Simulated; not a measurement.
**B(NHMe2)H3 (C2H10BN): single points with varied inputs**

How do the results and run time of B(NHMe2)H3 (C2H10BN) respond when the settings are drawn wide?

Method: the settings change from run to run; program: unnamed code, Gaussian basis.

## Step 1: The geometry

The geometry comes from an earlier relaxation with PBE0-D4/def2-SVP; it is a stationary point, not always the lowest conformer.

14 atoms, charge 0, spin multiplicity 1.

Atoms are counted from 1 here; the program's logs count them from 0.

Bond lengths: B1–N2 1.631 Å, B1–H12 1.226 Å, B1–H13 1.226 Å, B1–H14 1.228 Å, N2–C3 1.467 Å, N2–C4 1.467 Å, N2–H5 1.022 Å, C3–H6 1.097 Å, C3–H7 1.098 Å, C3–H8 1.102 Å, C4–H9 1.102 Å, C4–H10 1.097 Å, C4–H11 1.098 Å. Angles: N2–B1–H12 105.7°, N2–B1–H13 105.7°, N2–B1–H14 105.6°, H12–B1–H13 112.9°, H12–B1–H14 113.0°, H13–B1–H14 113.0°, B1–N2–C3 111.8°, B1–N2–C4 111.8°, B1–N2–H5 104.6°, C3–N2–C4 112.1°, C3–N2–H5 108.0°, C4–N2–H5 108.0°, N2–C3–H6 108.9°, N2–C3–H7 108.3°, N2–C3–H8 111.4°, H6–C3–H7 108.2°, H6–C3–H8 110.2°, H7–C3–H8 109.7° and more.

## Step 2: wB97X-V/aug-cc-pVDZ

This run has atoms shaken by 0.15 Å.

Contents of in.yaml:

```yaml
crystal:
  periodic: [false, false, false]
  atoms:
    - {symbol: B, position_ang: [0.279823, 0.342530, -1.651992]}
    - {symbol: N, position_ang: [0.163253, 0.395416, 0.068702]}
    - {symbol: C, position_ang: [0.864389, -0.709014, 0.879530]}
    - {symbol: C, position_ang: [-1.359078, 0.311058, 0.840033]}
    - {symbol: H, position_ang: [0.754745, 1.199488, 0.530441]}
    - {symbol: H, position_ang: [1.881263, -0.789127, 0.215674]}
    - {symbol: H, position_ang: [0.415210, -1.562863, 0.528171]}
    - {symbol: H, position_ang: [0.785894, -0.923662, 1.990122]}
    - {symbol: H, position_ang: [-1.033411, 0.396655, 1.908375]}
    - {symbol: H, position_ang: [-1.686757, 0.863374, 0.345061]}
    - {symbol: H, position_ang: [-1.737950, -0.530598, 0.428431]}
    - {symbol: H, position_ang: [1.178933, 0.346087, -1.849023]}
    - {symbol: H, position_ang: [-0.299893, 1.095796, -1.969825]}
    - {symbol: H, position_ang: [-0.600023, -0.904809, -1.762493]}
basis:
  gaussian: {orbitals: aug-cc-pVDZ}
hamiltonian: {xc: {name: wB97X-V}}
scf: {omitted_lower_state_checks: [starts]}
```

On the command line:

```bash
$ dft run in.yaml --threads 4 --pin off --events-out ev --progress --plain --max-ram 3916MiB
```

Log:

```text
Functional definition: wB97X-V
  name "wB97X-V"
  cite "Mardirossian & Head-Gordon, Phys. Chem. Chem. Phys. 16, 9904 (2014) doi:10.1039/C3CP54374A"
  cite "Becke, J. Chem. Phys. 107, 8554 (1997) doi:10.1063/1.475007"
  cite "Vydrov & Van Voorhis, J. Chem. Phys. 133, 244103 (2010) doi:10.1063/1.3521275"
  parameter omega = 0.3/bohr
  parameter cx = 0.167
  parameter cx1 = 0.603
  parameter cx2 = 1.194
  parameter css0 = 0.556
  parameter css1 = -0.257
  parameter cos0 = 1.219
  parameter cos1 = -1.850
  parameter b = 6.0
  parameter c = 0.01
  exchange = spin_sum(e_x_unif_sr(omega)*poly(b97_u_x, 1 - cx, cx1, cx2)) + cx*exact_x_sr(omega) + exact_x_lr(omega)
  correlation = spin_sum(e_c_pw_same_spin*poly(b97_u_same, css0, css1))
      + integral(e_c_pw_opposite_spin*poly(b97_u_opposite, cos0, cos1)) + vv10(b, c)
these checks for a lower state are left out or cut short: starts
1559 factors; their error is unknown
786 factors; integrals over basis functions are off by at most 5.5e-6 eV
mean field evaluation 1: about -4389.6857 eV, gradient 4.1e1 eV
mean field evaluation 2: about -4392.8174 eV, gradient 2.5e1 eV
mean field evaluation 4: about -4394.3404 eV, gradient 2.1e0 eV
mean field evaluation 8: about -4394.3213 eV, gradient 6.1e-2 eV
mean field evaluation 16: about -4394.3213 eV, gradient 1.3e-5 eV
mean field -4394.32127139 eV, -161.4883281455 hartree, gradient 1.3e-5 eV, S^2 0.000000; 0 other end points of the search recorded, 0 dependent functions left out
reference -4394.32126583 eV, -161.4883279412 hartree; 17, 17 occupied and 165, 165 virtual orbitals, 1559 factors
Total energy: -4394.32126583 eV, -161.4883279412 hartree
Checks for a lower state left out: starts
```

Run time: 7 s. Hardware: 4 threads of Arm Neoverse V1, shared host.

## Step 3: wPBEh/STO-3G

Contents of in.yaml:

```yaml
crystal:
  periodic: [false, false, false]
  atoms:
    - {symbol: B, position_ang: [0.160611, 0.302509, -1.476740]}
    - {symbol: N, position_ang: [0.163573, 0.307564, 0.153940]}
    - {symbol: C, position_ang: [0.951700, -0.801455, 0.701721]}
    - {symbol: C, position_ang: [-1.196604, 0.340336, 0.701643]}
    - {symbol: H, position_ang: [0.627873, 1.181202, 0.408216]}
    - {symbol: H, position_ang: [1.969761, -0.748016, 0.297953]}
    - {symbol: H, position_ang: [0.499072, -1.744583, 0.367816]}
    - {symbol: H, position_ang: [0.976790, -0.771754, 1.802597]}
    - {symbol: H, position_ang: [-1.186077, 0.381843, 1.802369]}
    - {symbol: H, position_ang: [-1.723152, 1.211770, 0.294583]}
    - {symbol: H, position_ang: [-1.723737, -0.564498, 0.371129]}
    - {symbol: H, position_ang: [1.339801, 0.339461, -1.811093]}
    - {symbol: H, position_ang: [-0.460722, 1.305641, -1.810504]}
    - {symbol: H, position_ang: [-0.398919, -0.740009, -1.803612]}
basis:
  gaussian: {orbitals: STO-3G}
hamiltonian: {xc: {name: wPBEh}}
scf: {omitted_lower_state_checks: [starts]}
```

Launched as before.

Log:

```text
Functional definition: wPBEh
  name "wPBEh"
  cite "Heyd, Scuseria & Ernzerhof, J. Chem. Phys. 118, 8207 (2003) doi:10.1063/1.1564060"
  cite "Krukau, Vydrov, Izmaylov & Scuseria, J. Chem. Phys. 125, 224106 (2006) doi:10.1063/1.2404663"
  cite "Heyd & Scuseria, J. Chem. Phys. 120, 7274 (2004) doi:10.1063/1.1668634"
  cite "Ernzerhof & Perdew, J. Chem. Phys. 109, 3313 (1998) doi:10.1063/1.476928"
  cite "Perdew, Burke & Ernzerhof, Phys. Rev. Lett. 77, 3865 (1996) doi:10.1103/PhysRevLett.77.3865"
  parent pbe
  parameter a = 0.25
  parameter omega = 0.11/bohr
  exchange = wpbe_x - a*pbe_x_sr(omega) + a*exact_x_sr(omega)
  correlation = pbe_c
these checks for a lower state are left out or cut short: starts
425 factors; integrals over basis functions are off by at most 7.2e-5 eV
82 factors; integrals over basis functions are off by at most 2.1e-7 eV
mean field evaluation 1: about -4344.4357 eV, gradient 1.5e1 eV
mean field evaluation 2: about -4344.7988 eV, gradient 1.2e1 eV
mean field evaluation 4: about -4345.2257 eV, gradient 5.8e-1 eV
mean field evaluation 8: about -4345.1778 eV, gradient 1.4e-2 eV
mean field -4345.17783921 eV, -159.6823403237 hartree, gradient 3.4e-5 eV, S^2 0.000000; 0 other end points of the search recorded, 0 dependent functions left out
reference -4345.17786312 eV, -159.6823412024 hartree; 17, 17 occupied and 13, 13 virtual orbitals, 425 factors
Total energy: -4345.17786312 eV, -159.6823412024 hartree
Checks for a lower state left out: starts
```

It took 0.5 s on 4 threads of Arm Neoverse V1, shared host.

## Step 4: wB97M-V/cc-pVDZ

Options: atoms shaken by 0.08 Å, a point charge of 1.00 e beside it.

Contents of in.yaml:

```yaml
crystal:
  periodic: [false, false, false]
  atoms:
    - {symbol: B, position_ang: [0.082493, 0.372067, -1.602482]}
    - {symbol: N, position_ang: [0.123467, 0.142314, 0.124702]}
    - {symbol: C, position_ang: [0.916977, -0.837300, 0.701416]}
    - {symbol: C, position_ang: [-1.232986, 0.442463, 0.714624]}
    - {symbol: H, position_ang: [0.613217, 1.149318, 0.398657]}
    - {symbol: H, position_ang: [1.994673, -0.807936, 0.344477]}
    - {symbol: H, position_ang: [0.634515, -1.703978, 0.476781]}
    - {symbol: H, position_ang: [1.054064, -0.851206, 1.801384]}
    - {symbol: H, position_ang: [-1.235740, 0.257207, 1.783696]}
    - {symbol: H, position_ang: [-1.779450, 1.235991, 0.334195]}
    - {symbol: H, position_ang: [-1.724897, -0.590264, 0.343763]}
    - {symbol: H, position_ang: [1.387170, 0.312934, -1.757392]}
    - {symbol: H, position_ang: [-0.433863, 1.311123, -1.930557]}
    - {symbol: H, position_ang: [-0.588895, -0.763059, -1.769266]}
basis:
  gaussian: {orbitals: cc-pVDZ, point_charges: [{charge: 1.00, position_ang: [4.876, 0.758, 0.820]}]}
hamiltonian: {xc: {name: wB97M-V}}
scf: {omitted_lower_state_checks: [starts]}
output: {forces: true}
```

Launched as before.

Log:

```text
Functional definition: wB97M-V
  name "wB97M-V"
  cite "Mardirossian & Head-Gordon, J. Chem. Phys. 144, 214110 (2016) doi:10.1063/1.4952647"
  cite "Becke, J. Chem. Phys. 107, 8554 (1997) doi:10.1063/1.475007"
  cite "Vydrov & Van Voorhis, J. Chem. Phys. 133, 244103 (2010) doi:10.1063/1.3521275"
  # Of w^i u^j: cxij and so on, Table III.
  parameter omega = 0.3/bohr
  parameter cx = 0.15
  parameter cx01 = 1.007
  parameter cx10 = 0.259
  parameter css00 = 0.443
  parameter css04 = -1.437
  parameter css10 = -4.535
  parameter css20 = -3.390
  parameter css43 = 4.278
  parameter cos00 = 1.000
  parameter cos10 = 1.358
  parameter cos20 = 2.924
  parameter cos21 = -8.812
  parameter cos60 = -1.390
  parameter cos61 = 9.142
  parameter b = 6.0
  parameter c = 0.01
  gx(w, u) = 1 - cx + cx01*u + cx10*w
  gss(w, u) = css00 + css04*u^4 + css10*w + css20*w^2 + css43*w^4*u^3
  gos(w, u) = cos00 + cos10*w + (cos20 + cos21*u)*w^2 + (cos60 + cos61*u)*w^6
  exchange = spin_sum(e_x_unif_sr(omega)*gx(b97_w, b97_u_x)) + cx*exact_x_sr(omega) + exact_x_lr(omega)
  correlation = spin_sum(e_c_pw_mod_same_spin*gss(b97_w, b97_u_same))
      + integral(e_c_pw_mod_opposite_spin*gos(b97_w_opposite, b97_u_opposite)) + vv10(b, c)
these checks for a lower state are left out or cut short: starts
958 factors; integrals over basis functions are off by at most 1.1e-3 eV
354 factors; integrals over basis functions are off by at most 1.2e-5 eV
mean field evaluation 1: about -4395.3537 eV, gradient 3.0e1 eV
mean field evaluation 2: about -4396.8489 eV, gradient 2.0e1 eV
mean field evaluation 4: about -4397.7620 eV, gradient 1.6e0 eV
mean field evaluation 8: about -4397.9445 eV, gradient 7.8e-2 eV
mean field evaluation 16: about -4397.9445 eV, gradient 3.5e-5 eV
mean field -4397.94452015 eV, -161.6214800817 hartree, gradient 3.5e-5 eV, S^2 0.000000; 0 other end points of the search recorded, 0 dependent functions left out
the calculation of the forces begins
reference -4397.94456321 eV, -161.6214816641 hartree; 17, 17 occupied and 89, 89 virtual orbitals, 958 factors
Total energy: -4397.94456321 eV, -161.6214816641 hartree
Atom 0 at     0.082493     0.372067    -1.602482 Å, force     2.041604    -5.127849     1.475355 eV/Å
Atom 1 at     0.123467     0.142314     0.124702 Å, force    -0.016191     9.377695     0.179112 eV/Å
Atom 2 at     0.916977    -0.837300     0.701416 Å, force     5.154462     4.823695     3.065827 eV/Å
Atom 3 at    -1.232986     0.442463     0.714624 Å, force     0.456076    -7.607366    -0.362681 eV/Å
Atom 4 at     0.613217     1.149318     0.398657 Å, force    -0.971948    -3.080971    -0.945096 eV/Å
Atom 5 at     1.994673    -0.807936     0.344477 Å, force    -1.074754     0.333755    -0.216317 eV/Å
Atom 6 at     0.634515    -1.703978     0.476781 Å, force    -2.906958    -8.033023    -2.284767 eV/Å
Atom 7 at     1.054064    -0.851206     1.801384 Å, force    -0.650854     0.553390     0.003624 eV/Å
Atom 8 at    -1.235740     0.257207     1.783696 Å, force     0.122255     0.741215     0.602513 eV/Å
Atom 9 at    -1.779450     1.235991     0.334195 Å, force    -0.596459     1.991209    -0.965396 eV/Å
Atom 10 at    -1.724897    -0.590264     0.343763 Å, force    -0.040369     2.342716     0.668730 eV/Å
Atom 11 at     1.387170     0.312934    -1.757392 Å, force    -1.404663     0.034831    -0.287666 eV/Å
Atom 12 at    -0.433863     1.311123    -1.930557 Å, force    -1.150440     2.186001    -0.264929 eV/Å
Atom 13 at    -0.588895    -0.763059    -1.769266 Å, force     1.026791     1.472102    -0.551933 eV/Å
Dipole moment:    -0.322233     0.039110     1.007124 e Å
Checks for a lower state left out: starts
```

Wall time 4.9 s (4 threads of Arm Neoverse V1, shared host).

Largest force 9.379 eV/Å, dipole 5.08 D.

## Step 5: r2SCAN/6-31G

This run has multiplicity 3, a grid of angular degree 11, finite nuclei, D3(BJ) with three-body dispersion, relativity set to none, high accuracy.

Contents of in.yaml:

```yaml
crystal:
  periodic: [false, false, false]
  atoms:
    - {symbol: B, position_ang: [0.160611, 0.302509, -1.476740]}
    - {symbol: N, position_ang: [0.163573, 0.307564, 0.153940]}
    - {symbol: C, position_ang: [0.951700, -0.801455, 0.701721]}
    - {symbol: C, position_ang: [-1.196604, 0.340336, 0.701643]}
    - {symbol: H, position_ang: [0.627873, 1.181202, 0.408216]}
    - {symbol: H, position_ang: [1.969761, -0.748016, 0.297953]}
    - {symbol: H, position_ang: [0.499072, -1.744583, 0.367816]}
    - {symbol: H, position_ang: [0.976790, -0.771754, 1.802597]}
    - {symbol: H, position_ang: [-1.186077, 0.381843, 1.802369]}
    - {symbol: H, position_ang: [-1.723152, 1.211770, 0.294583]}
    - {symbol: H, position_ang: [-1.723737, -0.564498, 0.371129]}
    - {symbol: H, position_ang: [1.339801, 0.339461, -1.811093]}
    - {symbol: H, position_ang: [-0.460722, 1.305641, -1.810504]}
    - {symbol: H, position_ang: [-0.398919, -0.740009, -1.803612]}
basis:
  gaussian: {orbitals: 6-31G, final_grid: {core_spheres: 5, valence_spheres: 4, degree: 11}, nuclear_model: gaussian}
magnetization: {spin_polarized: true, initial_magnetization: 2}
hamiltonian: {xc: {name: r2SCAN}, dispersion: d3bjatm, pseudopotentials: {relativity: none}}
accuracy: high
output: {forces: true}
```

Same command.

Log:

```text
Functional definition: r2SCAN
  name "r2SCAN"
  cite "Furness, Kaplan, Ning, Perdew & Sun, J. Phys. Chem. Lett. 11, 8208 (2020) doi:10.1021/acs.jpclett.0c02405"
  cite "Furness, Kaplan, Ning, Perdew & Sun, J. Phys. Chem. Lett. 11, 9248 (2020) doi:10.1021/acs.jpclett.0c03077"
  parent r2scan
  parameter k0 = 0.174
  parameter k1 = 0.065
  parameter a1 = 4.9479
  exchange = r2scan_x(k0 = k0, k1 = k1, a1 = a1)
  correlation = r2scan_c
1604 factors; integrals over basis functions are off by at most 3.6e-9 eV
mean field evaluation 1: about -4384.5135 eV, gradient 3.6e1 eV
mean field evaluation 2: about -4370.9950 eV, gradient 5.9e1 eV
mean field evaluation 4: about -4391.1512 eV, gradient 3.1e0 eV
mean field evaluation 8: about -4391.2456 eV, gradient 4.1e-1 eV
mean field evaluation 16: about -4391.3315 eV, gradient 1.3e-2 eV
mean field evaluation 32: about -4391.3315 eV, gradient 7.2e-7 eV
mean field evaluation 64: about -4391.2974 eV, gradient 2.2e0 eV
mean field evaluation 96: about -4390.6389 eV, gradient 2.8e0 eV
mean field evaluation 128: about -4389.2541 eV, gradient 5.2e0 eV
mean field -4391.35213163 eV, -161.3792142719 hartree, gradient 2.7e-8 eV, S^2 2.005464; 16 other end points of the search recorded, 0 dependent functions left out
the calculation of the forces begins
reference -4391.35213277 eV, -161.3792143141 hartree; 18, 16 occupied and 38, 40 virtual orbitals, 1604 factors
Total energy: -4391.42477804 eV, -161.3818839784 hartree
Atom 0 at     0.160611     0.302509    -1.476740 Å, force     1.155741    -3.332729     1.581158 eV/Å
Atom 1 at     0.163573     0.307564     0.153940 Å, force    -0.766745    -1.621102    -1.379379 eV/Å
Atom 2 at     0.951700    -0.801455     0.701721 Å, force     0.774667    -1.680557     0.393096 eV/Å
Atom 3 at    -1.196604     0.340336     0.701643 Å, force    -1.707879    -0.505733     0.184742 eV/Å
Atom 4 at     0.627873     1.181202     0.408216 Å, force     1.441670     2.633170     0.876884 eV/Å
Atom 5 at     1.969761    -0.748016     0.297953 Å, force     0.194421     0.323226    -0.054231 eV/Å
Atom 6 at     0.499072    -1.744583     0.367816 Å, force    -0.137754     0.066562     0.034101 eV/Å
Atom 7 at     0.976790    -0.771754     1.802597 Å, force    -0.089683     0.292437    -0.178281 eV/Å
Atom 8 at    -1.186077     0.381843     1.802369 Å, force     0.279284     0.138777    -0.141598 eV/Å
Atom 9 at    -1.723152     1.211770     0.294583 Å, force     0.145173     0.435642    -0.066852 eV/Å
Atom 10 at    -1.723737    -0.564498     0.371129 Å, force     0.125122    -0.098507     0.047100 eV/Å
Atom 11 at     1.339801     0.339461    -1.811093 Å, force     0.409921     1.636256    -0.095067 eV/Å
Atom 12 at    -0.460722     1.305641    -1.810504 Å, force    -0.475997     1.165084    -1.226625 eV/Å
Atom 13 at    -0.398919    -0.740009    -1.803612 Å, force    -1.347942     0.547474     0.024952 eV/Å
Dipole moment:    -0.156175    -0.153716     0.094188 e Å
```

Run time: 8 s. Hardware: 4 threads of Arm Neoverse V1, shared host.

Largest force 3.866 eV/Å, dipole 1.15 D, ⟨S²⟩ 2.005.

## Step 6: All runs side by side

| level | charge | multiplicity | geometry | functions | energy (eV) | time |
| --- | --- | --- | --- | --- | --- | --- |
| wB97X-V/aug-cc-pVDZ | 0 | 1 | shaken | 182 | -4394.321 | 7 s |
| wPBEh/STO-3G | 0 | 1 | relaxed | 30 | -4345.178 | 0.5 s |
| wB97M-V/cc-pVDZ | 0 | 1 | shaken, point charge | 106 | -4397.945 | 4.9 s |
| r2SCAN/6-31G | 0 | 3 | relaxed | 56 | -4391.425 | 8 s |

## Step 7: Summary of results

| quantity | value |
| --- | --- |
| runs | 4 |
| quickest | wPBEh/STO-3G, 0.5 s |
| slowest | r2SCAN/6-31G, 8 s |

**Reading.** The runs differ in state or geometry as well as level, so their energies can't be set against each other. r2SCAN/6-31G took 16 times as long as wPBEh/STO-3G. The jobs differ in tasks and options as well as level.
